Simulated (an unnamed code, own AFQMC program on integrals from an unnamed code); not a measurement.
**CHN (quintet): AFQMC on the coupled-cluster ladder, cc-pVTZ**

How near does AFQMC come to the top of the ladder for CHN (quintet)?

Computed with the unnamed code, Gaussian basis, and an in-house AFQMC program on its integrals; all values are calculated. Level: cc-pVTZ, frozen cores.

Plan: PBE (unrestricted); r2SCAN (unrestricted); PBE0 (unrestricted); B3LYP (unrestricted); wB97M-V (unrestricted); CCSD(T) on UHF; B2PLYP (unrestricted); CCSDT(Q) on UHF; CCSD(T) on UHF; CCSD(T) on UHF; Phaseless AFQMC, CISD trial on UHF.

## (1) The geometry

The geometry is a PBE0/def2-TZVP stationary point (not a proven minimum) of the parent state, kept for this charge and spin.

3 atoms, charge 0, spin multiplicity 5.

Atoms are counted from 1 here; the program's logs count them from 0.

Bond lengths: N1–C2 1.276 Å, C2–H3 1.109 Å. Angles: N1–C2–H3 121.1°.

## (2) PBE (unrestricted)

in.yaml reads:

```yaml
crystal:
  periodic: [false, false, false]
  atoms:
    - {symbol: N, position_ang: [0.000000, 0.079164, 0.632274]}
    - {symbol: C, position_ang: [0.000000, -0.149608, -0.623475]}
    - {symbol: H, position_ang: [0.000000, 0.682652, -1.356932]}
basis:
  gaussian: {orbitals: cc-pVTZ}
magnetization: {spin_polarized: true, initial_magnetization: 4}
hamiltonian: {xc: {name: PBE}}
output: {orbitals: {seedname: orbitals}}
```

Run with:

```sh
$ dft run in.yaml --threads 1 --pin off --events-out ev --progress --plain --max-ram 5632MiB --backend cpu
```

Output:

```text
Functional definition: PBE
  name "PBE"
  cite "Perdew, Burke & Ernzerhof, Phys. Rev. Lett. 77, 3865 (1996) doi:10.1103/PhysRevLett.77.3865"
  parent pbe
  parameter kappa = 0.804
  parameter beta = 0.06672455060314922
  exchange = pbe_x(kappa = kappa, mu = beta*pi^2/3)
  correlation = pbe_c(beta = beta)
399 factors; their error is unknown
mean field evaluation 1: about -2528.5748 eV, gradient 2.1e1 eV
mean field evaluation 2: about -2528.5312 eV, gradient 2.0e1 eV
mean field evaluation 4: about -2530.5223 eV, gradient 7.2e-1 eV
mean field evaluation 8: about -2530.5152 eV, gradient 2.7e-2 eV
mean field evaluation 16: about -2530.5152 eV, gradient 4.3e-5 eV
mean field -2530.51515956 eV, -92.9947168692 hartree, gradient 4.3e-5 eV, S^2 6.005516; 0 other end points of the search recorded, 0 dependent functions left out
reference -2530.51518257 eV, -92.9947177147 hartree; 9, 5 occupied and 65, 69 virtual orbitals, 399 factors
Total energy: -2530.51518257 eV, -92.9947177147 hartree
```

Run time: 0.64 s. Hardware: 1 thread of AMD EPYC 7R13 (Zen 3), shared host; peak memory 1.6 GiB.

From the report: ⟨S²⟩ of the determinant 6.006 (pure quintet: 6.00).

## (3) r2SCAN (unrestricted)

in.yaml: that of step 2 with these lines changed.

```diff
@@ -9,3 +9,2 @@
 magnetization: {spin_polarized: true, initial_magnetization: 4}
-hamiltonian: {xc: {name: PBE}}
-output: {orbitals: {seedname: orbitals}}
+hamiltonian: {xc: {name: r2SCAN}}
```

Same command.

Output:

```text
Functional definition: r2SCAN
  name "r2SCAN"
  cite "Furness, Kaplan, Ning, Perdew & Sun, J. Phys. Chem. Lett. 11, 8208 (2020) doi:10.1021/acs.jpclett.0c02405"
  cite "Furness, Kaplan, Ning, Perdew & Sun, J. Phys. Chem. Lett. 11, 9248 (2020) doi:10.1021/acs.jpclett.0c03077"
  parent r2scan
  parameter k0 = 0.174
  parameter k1 = 0.065
  parameter a1 = 4.9479
  exchange = r2scan_x(k0 = k0, k1 = k1, a1 = a1)
  correlation = r2scan_c
399 factors; their error is unknown
mean field evaluation 1: about -2531.1405 eV, gradient 1.8e1 eV
mean field evaluation 2: about -2531.7440 eV, gradient 1.4e1 eV
mean field evaluation 4: about -2532.6567 eV, gradient 5.6e-1 eV
mean field evaluation 8: about -2532.6589 eV, gradient 6.2e-2 eV
mean field evaluation 16: about -2532.6483 eV, gradient 1.9e-4 eV
mean field -2532.64831384 eV, -93.0731088429 hartree, gradient 6.9e-6 eV, S^2 6.010294; 0 other end points of the search recorded, 0 dependent functions left out
reference -2532.64832104 eV, -93.0731091076 hartree; 9, 5 occupied and 65, 69 virtual orbitals, 399 factors
Total energy: -2532.64832104 eV, -93.0731091076 hartree
```

It took 1.4 s on 1 thread of AMD EPYC 7R13 (Zen 3), shared host; peak memory 1.6 GiB.

From the report: ⟨S²⟩ of the determinant 6.010 (pure quintet: 6.00).

## (4) PBE0 (unrestricted)

in.yaml: that of step 3 with these lines changed.

```diff
@@ -9,2 +9,3 @@
 magnetization: {spin_polarized: true, initial_magnetization: 4}
-hamiltonian: {xc: {name: r2SCAN}}
+hamiltonian: {xc: {name: PBE0}}
+output: {orbitals: {seedname: orbitals}}
```

The command is unchanged.

Output:

```text
Functional definition: PBE0
  name "PBE0"
  cite "Adamo & Barone, J. Chem. Phys. 110, 6158 (1999) doi:10.1063/1.478522"
  cite "Perdew, Burke & Ernzerhof, Phys. Rev. Lett. 77, 3865 (1996) doi:10.1103/PhysRevLett.77.3865"
  parent pbe
  parameter a = 0.25
  parameter kappa = 0.804
  parameter beta = 0.06672455060314922
  exchange = (1 - a)*pbe_x(kappa = kappa, mu = beta*pi^2/3) + a*exact_x
  correlation = pbe_c(beta = beta)
411 factors; their error is unknown
mean field evaluation 1: about -2529.8794 eV, gradient 1.5e1 eV
mean field evaluation 2: about -2530.5196 eV, gradient 9.4e0 eV
mean field evaluation 4: about -2530.9651 eV, gradient 4.8e-1 eV
mean field evaluation 8: about -2530.9723 eV, gradient 6.6e-2 eV
mean field evaluation 16: about -2530.9700 eV, gradient 6.3e-5 eV
mean field -2530.97003660 eV, -93.0114332920 hartree, gradient 6.3e-5 eV, S^2 6.006907; 0 other end points of the search recorded, 0 dependent functions left out
reference -2530.97005335 eV, -93.0114339075 hartree; 9, 5 occupied and 65, 69 virtual orbitals, 411 factors
Total energy: -2530.97005335 eV, -93.0114339075 hartree
```

Run time: 0.7 s. Hardware: 1 thread of AMD EPYC 7R13 (Zen 3), shared host; peak memory 1.6 GiB.

From the report: ⟨S²⟩ of the determinant 6.007 (pure quintet: 6.00).

## (5) B3LYP (unrestricted)

in.yaml: that of step 4 with these lines changed.

```diff
@@ -9,3 +9,2 @@
 magnetization: {spin_polarized: true, initial_magnetization: 4}
-hamiltonian: {xc: {name: PBE0}}
-output: {orbitals: {seedname: orbitals}}
+hamiltonian: {xc: {name: B3LYP}}
```

Launched as before.

Output:

```text
Functional definition: B3LYP
  name "B3LYP"
  cite "Stephens, Devlin, Chabalowski & Frisch, J. Phys. Chem. 98, 11623 (1994) doi:10.1021/j100096a001"
  cite "Becke, Phys. Rev. A 38, 3098 (1988) doi:10.1103/PhysRevA.38.3098"
  cite "Lee, Yang & Parr, Phys. Rev. B 37, 785 (1988) doi:10.1103/PhysRevB.37.785"
  cite "Vosko, Wilk & Nusair, Can. J. Phys. 58, 1200 (1980) doi:10.1139/p80-159"
  parameter a0 = 0.2
  parameter ax = 0.72
  parameter ac = 0.81
  exchange = (1 - a0 - ax)*slater_x + ax*b88_x + a0*exact_x
  correlation = (1 - ac)*vwn_rpa_c + ac*lyp_c
399 factors; their error is unknown
mean field evaluation 1: about -2532.5427 eV, gradient 1.7e1 eV
mean field evaluation 2: about -2533.1021 eV, gradient 1.3e1 eV
mean field evaluation 4: about -2533.8615 eV, gradient 4.0e-1 eV
mean field evaluation 8: about -2533.8650 eV, gradient 4.3e-2 eV
mean field evaluation 16: about -2533.8611 eV, gradient 2.6e-5 eV
mean field -2533.86111525 eV, -93.1176784728 hartree, gradient 2.6e-5 eV, S^2 6.005899; 0 other end points of the search recorded, 0 dependent functions left out
reference -2533.86126778 eV, -93.1176840781 hartree; 9, 5 occupied and 65, 69 virtual orbitals, 399 factors
Total energy: -2533.86126778 eV, -93.1176840781 hartree
```

It took 0.66 s on 1 thread of AMD EPYC 7R13 (Zen 3), shared host; peak memory 1.6 GiB.

From the report: ⟨S²⟩ of the determinant 6.006 (pure quintet: 6.00).

## (6) wB97M-V (unrestricted)

in.yaml: that of step 5 with these lines changed.

```diff
@@ -9,2 +9,3 @@
 magnetization: {spin_polarized: true, initial_magnetization: 4}
-hamiltonian: {xc: {name: B3LYP}}
+hamiltonian: {xc: {name: wB97M-V}}
+output: {orbitals: {seedname: orbitals}}
```

Same command.

Output:

```text
Functional definition: wB97M-V
  name "wB97M-V"
  cite "Mardirossian & Head-Gordon, J. Chem. Phys. 144, 214110 (2016) doi:10.1063/1.4952647"
  cite "Becke, J. Chem. Phys. 107, 8554 (1997) doi:10.1063/1.475007"
  cite "Vydrov & Van Voorhis, J. Chem. Phys. 133, 244103 (2010) doi:10.1063/1.3521275"
  # Of w^i u^j: cxij and so on, Table III.
  parameter omega = 0.3/bohr
  parameter cx = 0.15
  parameter cx01 = 1.007
  parameter cx10 = 0.259
  parameter css00 = 0.443
  parameter css04 = -1.437
  parameter css10 = -4.535
  parameter css20 = -3.390
  parameter css43 = 4.278
  parameter cos00 = 1.000
  parameter cos10 = 1.358
  parameter cos20 = 2.924
  parameter cos21 = -8.812
  parameter cos60 = -1.390
  parameter cos61 = 9.142
  parameter b = 6.0
  parameter c = 0.01
  gx(w, u) = 1 - cx + cx01*u + cx10*w
  gss(w, u) = css00 + css04*u^4 + css10*w + css20*w^2 + css43*w^4*u^3
  gos(w, u) = cos00 + cos10*w + (cos20 + cos21*u)*w^2 + (cos60 + cos61*u)*w^6
  exchange = spin_sum(e_x_unif_sr(omega)*gx(b97_w, b97_u_x)) + cx*exact_x_sr(omega) + exact_x_lr(omega)
  correlation = spin_sum(e_c_pw_mod_same_spin*gss(b97_w, b97_u_same))
      + integral(e_c_pw_mod_opposite_spin*gos(b97_w_opposite, b97_u_opposite)) + vv10(b, c)
399 factors; their error is unknown
87 factors; integrals over basis functions are off by at most 2.6e-5 eV
mean field evaluation 1: about -2532.0755 eV, gradient 1.1e1 eV
mean field evaluation 2: about -2532.6511 eV, gradient 4.3e0 eV
mean field evaluation 4: about -2532.7996 eV, gradient 6.9e-1 eV
mean field evaluation 8: about -2532.8315 eV, gradient 1.5e-1 eV
mean field evaluation 16: about -2532.8318 eV, gradient 7.5e-5 eV
mean field -2532.83180117 eV, -93.0798518780 hartree, gradient 7.5e-5 eV, S^2 6.005045; 0 other end points of the search recorded, 0 dependent functions left out
reference -2532.83182534 eV, -93.0798527663 hartree; 9, 5 occupied and 65, 69 virtual orbitals, 399 factors
Total energy: -2532.83182534 eV, -93.0798527663 hartree
```

Run time: 2 s. Hardware: 1 thread of AMD EPYC 7R13 (Zen 3), shared host; peak memory 1.6 GiB.

From the report: ⟨S²⟩ of the determinant 6.005 (pure quintet: 6.00).

## (7) CCSD(T) on UHF

in.yaml: that of step 6 with these lines changed.

```diff
@@ -9,3 +9,2 @@
 magnetization: {spin_polarized: true, initial_magnetization: 4}
-hamiltonian: {xc: {name: wB97M-V}}
-output: {orbitals: {seedname: orbitals}}
+correlation: {method: ccsd_t, electrons: outside_noble_gas, hamiltonian_folder: ham}
```

Run with:

```sh
$ dft run in.yaml --threads 1 --pin off --events-out ev --progress --plain --max-ram 16896MiB --backend cuda --devices 0, --max-vram 18GiB
```

Output:

```text
Functional definition: HF
  name "HF"
  cite "Fock, Z. Phys. 61, 126 (1930) doi:10.1007/BF01340294"
  parent pbe
  exchange = exact_x
  correlation = 0
435 factors; integrals over basis functions are off by at most 1.3e-3 eV
mean field evaluation 1: about -2519.9849 eV, gradient 1.2e1 eV
mean field evaluation 2: about -2519.9891 eV, gradient 1.2e1 eV
mean field evaluation 4: about -2521.4602 eV, gradient 2.4e0 eV
mean field evaluation 8: about -2521.7380 eV, gradient 4.0e-1 eV
mean field evaluation 16: about -2521.1247 eV, gradient 5.1e0 eV
mean field evaluation 32: about -2519.6288 eV, gradient 1.9e-1 eV
mean field evaluation 64: about -2516.6364 eV, gradient 1.8e1 eV
mean field -2521.74916243 eV, -92.6725724165 hartree, gradient 4.6e-6 eV, S^2 6.016684; 2 other end points of the search recorded, 0 dependent functions left out
determinant -2521.74916243 eV, -92.6725724165 hartree, with singles and doubles -2528.58280968 eV, -92.9237043209 hartree
determinant -2519.62970025 eV, -92.5946836179 hartree, with singles and doubles -2526.65392124 eV, -92.8528189779 hartree
determinant -2519.31387089 eV, -92.5830771031 hartree, with singles and doubles -2526.37325313 eV, -92.8425046151 hartree
2 core orbitals not correlated: weight in the atoms' cores, before any rotation towards them, 1.000 or more for the frozen orbitals, at most 0.000 for the correlated occupied ones
reference -2521.74916243 eV, -92.6725724165 hartree; 7, 3 occupied and 65, 69 virtual orbitals, 435 factors
second order -5.97940117 eV of doubles, -0.00000000 eV of singles
cycle   1  -6.77134658 eV  change   -7.0e-1 eV  update   1.8e-2
cycle   2  -6.79040677 eV  change   -1.9e-2 eV  update   6.1e-3
cycle   3  -6.79598157 eV  change   -5.6e-3 eV  update   3.3e-3
cycle   4  -6.79835921 eV  change   -2.4e-3 eV  update   2.3e-3
cycle   5  -6.79957320 eV  change   -1.2e-3 eV  update   1.6e-3
cycle   6  -6.80028169 eV  change   -7.1e-4 eV  update   1.0e-3
cycle   7  -6.80036423 eV  change   -8.3e-5 eV  update   3.8e-4
cycle   8  -6.80034442 eV  change    2.0e-5 eV  update   1.4e-4
cycle   9  -6.80030780 eV  change    3.7e-5 eV  update   5.2e-5
cycle  10  -6.80031534 eV  change   -7.5e-6 eV  update   1.7e-5
cycle  11  -6.80031185 eV  change    3.5e-6 eV  update   7.3e-6
perturbative correction -0.19482406 eV, -0.0071596521 hartree
Total energy: -2528.74429834 eV, -92.9296389195 hartree
```

Wall time 5.5 s (1 × NVIDIA H100 80GB HBM3 with 1 thread of AMD EPYC 7R13 (Zen 3), shared host); peak host memory 1.6 GiB.

From the report: ⟨S²⟩ of the determinant 6.017 (pure quintet: 6.00); correlation -6.9951 eV; T1 0.021; largest double amplitude 0.02.

This run also writes the integrals to the folder ham.

## (8) B2PLYP (unrestricted)

in.yaml: that of step 7 with these lines changed.

```diff
@@ -9,2 +9,3 @@
 magnetization: {spin_polarized: true, initial_magnetization: 4}
-correlation: {method: ccsd_t, electrons: outside_noble_gas, hamiltonian_folder: ham}
+hamiltonian: {xc: {name: B2PLYP}}
+correlation: {electrons: outside_noble_gas}
```

Run with:

```sh
$ dft run in.yaml --threads 1 --pin off --events-out ev --progress --plain --max-ram 5632MiB --backend cpu
```

Output:

```text
Functional definition: B2PLYP
  name "B2PLYP"
  cite "Grimme, J. Chem. Phys. 124, 034108 (2006) doi:10.1063/1.2148954"
  cite "Becke, Phys. Rev. A 38, 3098 (1988) doi:10.1103/PhysRevA.38.3098"
  cite "Lee, Yang & Parr, Phys. Rev. B 37, 785 (1988) doi:10.1103/PhysRevB.37.785"
  parameter a = 0.53
  parameter c = 0.27
  exchange = (1 - a)*b88_x + a*exact_x
  correlation = (1 - c)*lyp_c + c*(mp2_os + mp2_ss)
435 factors; integrals over basis functions are off by at most 1.3e-3 eV
mean field evaluation 1: about -2528.8924 eV, gradient 1.2e1 eV
mean field evaluation 2: about -2528.8940 eV, gradient 1.2e1 eV
mean field evaluation 4: about -2529.7225 eV, gradient 1.6e0 eV
mean field evaluation 8: about -2529.7945 eV, gradient 3.1e-1 eV
mean field evaluation 16: about -2529.7998 eV, gradient 1.4e-4 eV
mean field -2529.79982374 eV, -92.9684287627 hartree, gradient 7.1e-6 eV, S^2 6.008960; 0 other end points of the search recorded, 0 dependent functions left out
2 core orbitals not correlated: weight in the atoms' cores, before any rotation towards them, 1.000 or more for the frozen orbitals, at most 0.000 for the correlated occupied ones
reference -2529.79991893 eV, -92.9684322605 hartree; 7, 3 occupied and 65, 69 virtual orbitals, 435 factors
second order -7.24069559 eV of doubles, -0.00000000 eV of singles
Total energy: -2531.75490674 eV, -93.0402767374 hartree
```

Run time: 0.88 s. Hardware: 1 thread of AMD EPYC 7R13 (Zen 3), shared host; peak memory 1.6 GiB.

From the report: ⟨S²⟩ of the determinant 6.009 (pure quintet: 6.00).

## (9) CCSDT(Q) on UHF

in.yaml: that of step 8 with these lines changed.

```diff
@@ -9,3 +9,2 @@
 magnetization: {spin_polarized: true, initial_magnetization: 4}
-hamiltonian: {xc: {name: B2PLYP}}
-correlation: {electrons: outside_noble_gas}
+correlation: {method: ccsdt_q, electrons: outside_noble_gas}
```

Run with:

```sh
$ dft run in.yaml --threads 1 --pin off --events-out ev --progress --plain --max-ram 16896MiB --backend cuda --devices 0, --max-vram 18GiB
```

Output:

```text
Functional definition: HF
  name "HF"
  cite "Fock, Z. Phys. 61, 126 (1930) doi:10.1007/BF01340294"
  parent pbe
  exchange = exact_x
  correlation = 0
925 factors; integrals over basis functions are off by at most 1.8e-7 eV
mean field evaluation 1: about -2519.9857 eV, gradient 1.2e1 eV
mean field evaluation 2: about -2519.9891 eV, gradient 1.2e1 eV
mean field evaluation 4: about -2521.4602 eV, gradient 2.4e0 eV
mean field evaluation 8: about -2521.7380 eV, gradient 4.0e-1 eV
mean field evaluation 16: about -2521.1254 eV, gradient 5.1e0 eV
mean field evaluation 32: about -2519.6297 eV, gradient 3.2e-2 eV
mean field evaluation 64: about -2519.4364 eV, gradient 2.8e0 eV
mean field -2521.74919315 eV, -92.6725735451 hartree, gradient 4.0e-6 eV, S^2 6.016684; 2 other end points of the search recorded, 0 dependent functions left out
determinant -2521.74919315 eV, -92.6725735451 hartree, with singles and doubles -2528.58284542 eV, -92.9237056343 hartree
determinant -2519.62973693 eV, -92.5946849657 hartree, with singles and doubles -2526.65396041 eV, -92.8528204175 hartree
determinant -2519.31390386 eV, -92.5830783147 hartree, with singles and doubles -2526.37329072 eV, -92.8425059967 hartree
2 core orbitals not correlated: weight in the atoms' cores, before any rotation towards them, 1.000 or more for the frozen orbitals, at most 0.000 for the correlated occupied ones
reference -2521.74919315 eV, -92.6725735451 hartree; 7, 3 occupied and 65, 69 virtual orbitals, 925 factors
second order -5.97940753 eV of doubles, -0.00000000 eV of singles
cycle   1  -6.56453337 eV  change   -5.9e-1 eV  update   5.7e-2
cycle   2  -6.96068952 eV  change   -4.0e-1 eV  update   2.5e-2
cycle   3  -7.02659438 eV  change   -6.6e-2 eV  update   1.5e-2
cycle   4  -7.00036315 eV  change    2.6e-2 eV  update   8.2e-3
cycle   5  -7.00901571 eV  change   -8.7e-3 eV  update   5.9e-3
cycle   6  -7.01971348 eV  change   -1.1e-2 eV  update   4.2e-3
cycle   7  -7.01795452 eV  change    1.8e-3 eV  update   2.6e-3
cycle   8  -7.01928354 eV  change   -1.3e-3 eV  update   1.5e-3
cycle   9  -7.01980730 eV  change   -5.2e-4 eV  update   6.0e-4
cycle  10  -7.01891644 eV  change    8.9e-4 eV  update   3.3e-4
cycle  11  -7.01950948 eV  change   -5.9e-4 eV  update   1.6e-4
cycle  12  -7.01953229 eV  change   -2.3e-5 eV  update   7.9e-5
cycle  13  -7.01959930 eV  change   -6.7e-5 eV  update   3.5e-5
cycle  14  -7.01960975 eV  change   -1.0e-5 eV  update   1.7e-5
cycle  15  -7.01959478 eV  change    1.5e-5 eV  update   7.7e-6
cycle  16  -7.01959583 eV  change   -1.0e-6 eV  update   3.8e-6
cycle  17  -7.01959538 eV  change    4.4e-7 eV  update   2.2e-6
cycle  18  -7.01959435 eV  change    1.0e-6 eV  update   1.2e-6
perturbative correction -0.00557229 eV, -0.0002047778 hartree
Total energy: -2528.77435978 eV, -92.9307436572 hartree
```

It took 14 s on 1 × NVIDIA H100 80GB HBM3 with 1 thread of AMD EPYC 7R13 (Zen 3), shared host; peak host memory 1.6 GiB.

From the report: ⟨S²⟩ of the determinant 6.017 (pure quintet: 6.00); correlation -7.0252 eV; T1 0.023; largest double amplitude 0.02.

## (10) CCSD(T) on UHF

in.yaml: that of step 9 with these lines changed.

```diff
@@ -7,4 +7,4 @@
 basis:
-  gaussian: {orbitals: cc-pVTZ}
+  gaussian: {orbitals: def2-TZVPP}
 magnetization: {spin_polarized: true, initial_magnetization: 4}
-correlation: {method: ccsdt_q, electrons: outside_noble_gas}
+correlation: {method: ccsd_t, electrons: outside_noble_gas}
```

Same command.

Output:

```text
Functional definition: HF
  name "HF"
  cite "Fock, Z. Phys. 61, 126 (1930) doi:10.1007/BF01340294"
  parent pbe
  exchange = exact_x
  correlation = 0
468 factors; integrals over basis functions are off by at most 1.2e-3 eV
mean field evaluation 1: about -2520.0765 eV, gradient 1.2e1 eV
mean field evaluation 2: about -2520.0822 eV, gradient 1.2e1 eV
mean field evaluation 4: about -2521.5679 eV, gradient 2.4e0 eV
mean field evaluation 8: about -2521.8481 eV, gradient 3.8e-1 eV
mean field evaluation 16: about -2520.0788 eV, gradient 1.2e1 eV
mean field evaluation 32: about -2519.7394 eV, gradient 2.1e-1 eV
mean field evaluation 64: about -2516.8190 eV, gradient 1.8e1 eV
mean field -2521.85811546 eV, -92.6765763662 hartree, gradient 7.1e-6 eV, S^2 6.017404; 2 other end points of the search recorded, 0 dependent functions left out
determinant -2521.85811546 eV, -92.6765763662 hartree, with singles and doubles -2528.65879815 eV, -92.9264968454 hartree
determinant -2519.74052684 eV, -92.5987564200 hartree, with singles and doubles -2526.73951631 eV, -92.8559645389 hartree
determinant -2519.42655578 eV, -92.5872181963 hartree, with singles and doubles -2526.45872588 eV, -92.8456456808 hartree
2 core orbitals not correlated: weight in the atoms' cores, before any rotation towards them, 1.000 or more for the frozen orbitals, at most 0.000 for the correlated occupied ones
reference -2521.85811546 eV, -92.6765763662 hartree; 7, 3 occupied and 67, 71 virtual orbitals, 468 factors
second order -5.93766182 eV of doubles, -0.00000000 eV of singles
cycle   1  -6.74256763 eV  change   -6.6e-1 eV  update   1.8e-2
cycle   2  -6.76038540 eV  change   -1.8e-2 eV  update   6.4e-3
cycle   3  -6.76586154 eV  change   -5.5e-3 eV  update   3.4e-3
cycle   4  -6.76788954 eV  change   -2.0e-3 eV  update   2.3e-3
cycle   5  -6.76927052 eV  change   -1.4e-3 eV  update   1.7e-3
cycle   6  -6.77008715 eV  change   -8.2e-4 eV  update   1.0e-3
cycle   7  -6.77008520 eV  change    1.9e-6 eV  update   3.7e-4
cycle   8  -6.77007364 eV  change    1.2e-5 eV  update   1.5e-4
cycle   9  -6.77003179 eV  change    4.2e-5 eV  update   5.7e-5
cycle  10  -6.77003433 eV  change   -2.5e-6 eV  update   1.8e-5
cycle  11  -6.77003029 eV  change    4.0e-6 eV  update   7.5e-6
perturbative correction -0.19281854 eV, -0.0070859505 hartree
Total energy: -2528.82096428 eV, -92.9324563409 hartree
```

Run time: 4.4 s. Hardware: 1 × NVIDIA H100 80GB HBM3 with 1 thread of AMD EPYC 7R13 (Zen 3), shared host; peak host memory 1.6 GiB.

From the report: ⟨S²⟩ of the determinant 6.017 (pure quintet: 6.00); correlation -6.9628 eV; T1 0.021; largest double amplitude 0.02.

(Continued in part 2 of 2.)
